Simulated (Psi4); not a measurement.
# HSE06/6-311+G(d,p) run of PF3 (SMILES FP(F)F)

Aim: the energy change on altering one bond length of PF3 at HSE06/6-311+G**, from 2 runs. 

The calculation is run with Psi4 1.11.

1 further run of the same task is left out (set aside as unsound or not needed).

**Measured values to compare with.**

NIST CCCBDB quotes, for the gas: dipole moment 1.03 D.

How close the calculation comes is told below.

## (1) Starting point

PF3: 4 atoms, total charge 0, spin state singlet. SMILES: `FP(F)F`. The shape is that of a PBE0-D4/def2-TZVP optimisation.

Bond lengths: F1–P2 1.572 Å, P2–F3 1.572 Å, P2–F4 1.572 Å. Angles: F1–P2–F3 97.6°, F1–P2–F4 97.6°, F3–P2–F4 97.6°.

## (2) Energy and gradient at HSE06/6-311+G(d,p)

calc.py

```python
import psi4

psi4.set_memory('1600 MB')
psi4.set_num_threads(1)
psi4.set_output_file('run.log', False)

m = psi4.geometry("""
0 1
F      0.834400    -0.663200     0.874500
P     -0.297500     0.314600     0.392300
F     -1.061900    -0.696500    -0.536900
F      0.525000     1.045200    -0.730000
symmetry c1
no_reorient
no_com
""")

options = {'basis': '6-311+G**', 'puream': True, 'e_convergence': 1e-09, 'd_convergence': 1e-08, 'scf_type': 'pk', 'dft_radial_points': 99, 'dft_spherical_points': 590}
psi4.set_options(options)

E, wfn = psi4.gradient('hse06', return_wfn=True)
psi4.oeprop(wfn, 'WIBERG_LOWDIN_INDICES', 'DIPOLE', 'MAYER_INDICES', title='HSE06')
print('gradient / Eh bohr^-1')
print(E.np.round(6))
print(f'energy = {wfn.energy():.10f} Eh')
```

Command:

```console
python calc.py
```

run.log (excerpt; [...] marks lines left out):

```text
[...]
  Running in c1 symmetry.
[...]
  Nuclear repulsion =  190.762092500676346
[...]
  Multiplicity = 1
[...]
  Nalpha       = 21
  Nbeta        = 21
[...]
    Number of basis functions: 96
[...]
   @RKS iter   1:  -640.59617258300227   -1.45272e-01   6.53744e-03 DIIS/ADIIS
[...]
   @RKS iter  10:  -640.69540761963344   -3.41061e-13   1.69193e-09 DIIS
[...]
    Orbital Energies [Eh]
    ---------------------
    Doubly Occupied:
       1A    -77.369937     2A    -24.802953     3A    -24.802947
       4A    -24.802930     5A     -6.753663     6A     -4.889974
       7A     -4.889974     8A     -4.882354     9A     -1.317296
      10A     -1.262743    11A     -1.262721    12A     -0.696041
      13A     -0.581140    14A     -0.581133    15A     -0.547870
      16A     -0.505939    17A     -0.505933    18A     -0.465560
      19A     -0.465550    20A     -0.451377    21A     -0.334133
[...]
  @RKS Final Energy:  -640.69540761963344
   => Energetics <=
    Nuclear Repulsion Energy =            190.7620925006763457
    One-Electron Energy =               -1268.6385359732526013
    Two-Electron Energy =                 478.9947857164951301
    DFT Exchange-Correlation Energy =     -41.8137498635522888
    Empirical Dispersion Energy =           0.0000000000000000
    VV10 Nonlocal Energy =                  0.0000000000000000
    Total Energy =                       -640.6954076196334427
[...]
  -Total Gradient:
     Atom            X                  Y                   Z
    ------   -----------------  -----------------  -----------------
       1       -0.012244124821     0.010528994561    -0.005375395216
       2        0.012722243631    -0.013405966860    -0.016719710064
       3        0.008396868320     0.010901629380     0.009947278093
       4       -0.008893419673    -0.008089161802     0.012137443443
[...]
 Multipole Moments:
 ------------------------------------------------------------------------------------
     Multipole            Electronic (a.u.)      Nuclear  (a.u.)        Total (a.u.)
 ------------------------------------------------------------------------------------
 L = 1.  Multiply by 2.5417464519 to convert [e a0] to [Debye]
 Dipole X            :          3.1022612           -3.3731611           -0.2708999
 Dipole Y            :         -3.2821330            3.5687478            0.2866148
 Dipole Z            :         -4.0888779            4.4463366            0.3574587
 Magnitude           :                                                    0.5322702
[...]
```

The script printed:

```text
gradient / Eh bohr^-1
[[-0.012244  0.010529 -0.005375]
 [ 0.012722 -0.013406 -0.01672 ]
 [ 0.008397  0.010902  0.009947]
 [-0.008893 -0.008089  0.012137]]
energy = -640.6954076196 Eh
```

Wall time 17 s (1 thread of Intel Xeon 6975P-C (Granite Rapids), shared host); peak memory 0.93 GiB.

## (3) The distorted shape

f3p_ase.py

```python
import numpy as np
from ase.calculators.psi4 import Psi4
from ase import Atoms

mol = Atoms(['F', 'P', 'F', 'F'], positions=[
    [0.423128, -1.028519, 1.435680],
    [-0.708772, -0.050719, 0.953480],
    [-1.473172, -1.061819, 0.024280],
    [0.525000, 1.045200, -0.730000],
])
calc = Psi4(atoms=mol, method='hse06', basis='6-311+G**', memory='1600MB', num_threads=1, charge=0, multiplicity=1, label='calc', reference='rks')
calc.psi4.set_options({'puream': True, 'e_convergence': 1e-09, 'd_convergence': 1e-08, 'scf_type': 'pk', 'dft_radial_points': 99, 'dft_spherical_points': 590})
mol.calc = calc

forces = mol.get_forces()
print(f'energy: {mol.get_potential_energy():.6f} eV')
print('forces / eV A^-1')
print(np.round(forces, 5))
```

Command:

```console
python f3p_ase.py
```

calc.dat (excerpt; [...] marks lines left out):

```text
[...]
  Running in c1 symmetry.
[...]
  Nuclear repulsion =  167.921158378074722
[...]
  Multiplicity = 1
[...]
  Nalpha       = 21
  Nbeta        = 21
[...]
    Number of basis functions: 96
[...]
   @RKS iter   1:  -640.38513419251342   -3.69480e-01   8.05842e-03 ADIIS/DIIS
[...]
   @RKS iter  13:  -640.59964770372460   -3.75167e-12   5.76151e-09 DIIS
[...]
  @RKS Final Energy:  -640.59964770372460
   => Energetics <=
    Nuclear Repulsion Energy =            167.9211583780747219
    One-Electron Energy =               -1222.9011447324826349
    Two-Electron Energy =                 456.0446562858669495
    DFT Exchange-Correlation Energy =     -41.6643176351836928
    Empirical Dispersion Energy =           0.0000000000000000
    VV10 Nonlocal Energy =                  0.0000000000000000
    Total Energy =                       -640.5996477037245995
[...]
 Multipole Moments:
 ------------------------------------------------------------------------------------
     Multipole            Electronic (a.u.)      Nuclear  (a.u.)        Total (a.u.)
 ------------------------------------------------------------------------------------
 L = 1.  Multiply by 2.5417464519 to convert [e a0] to [Debye]
 Dipole X            :         -0.9186897           -0.2136875           -1.1323772
 Dipole Y            :         -0.6616742            0.1191671           -0.5425071
 Dipole Z            :          1.2501266            0.2843096            1.5344362
 Magnitude           :                                                    1.9826968
[...]
  -Total Gradient:
     Atom            X                  Y                   Z
    ------   -----------------  -----------------  -----------------
       1       -0.000273378830    -0.003155139919    -0.000145992671
       2       -0.037496072358    -0.028007078599     0.051096830159
       3        0.000267092354    -0.003174652347     0.000245352697
       4        0.037548776932     0.034315753175    -0.051258152205
[...]
```

The script printed:

```text
energy: -17431.604301 eV
forces / eV A^-1
[[ 0.01406  0.16224  0.00751]
 [ 1.92813  1.44018 -2.6275 ]
 [-0.01373  0.16325 -0.01262]
 [-1.93084 -1.76459  2.6358 ]]
```

Wall time 18 s (1 thread of Intel Xeon 6975P-C (Granite Rapids), shared host); peak memory 0.91 GiB.

## (4) What came out

Level: HSE06/6-311+G**.

| quantity | value |
| --- | --- |
| first shape: total energy | -640.69541 Eh |
| first shape: dipole moment | 1.35 D |
| first shape: HOMO energy | -9.09 eV |
| first shape: LUMO energy | -0.96 eV |
| first shape: HOMO–LUMO gap | 8.13 eV |
| first shape: largest force on an atom | 1.282 eV/Å |
| distorted shape: total energy | -640.59965 Eh |
| distorted shape: dipole moment | 5.04 D |
| distorted shape: HOMO energy | -9.04 eV |
| distorted shape: LUMO energy | -4.53 eV |
| distorted shape: HOMO–LUMO gap | 4.51 eV |
| distorted shape: largest force on an atom | 3.713 eV/Å |
| energy change with the P2–F4 bond stretched from 1.572 to 2.357 Å | 2.606 eV |

With the P2–F4 bond stretched from 1.572 to 2.357 Å the energy rises by 2.61 eV (251 kJ/mol). The first shape isn't relaxed at this level, so the change isn't measured from a minimum. The largest force (first shape) is 1.28 eV/Å: the shape isn't a stationary point for this species at this level. Experiment gives 1.03 D for the dipole moment (NIST CCCBDB), so the computed value is 0.32 D (31 %) too high.
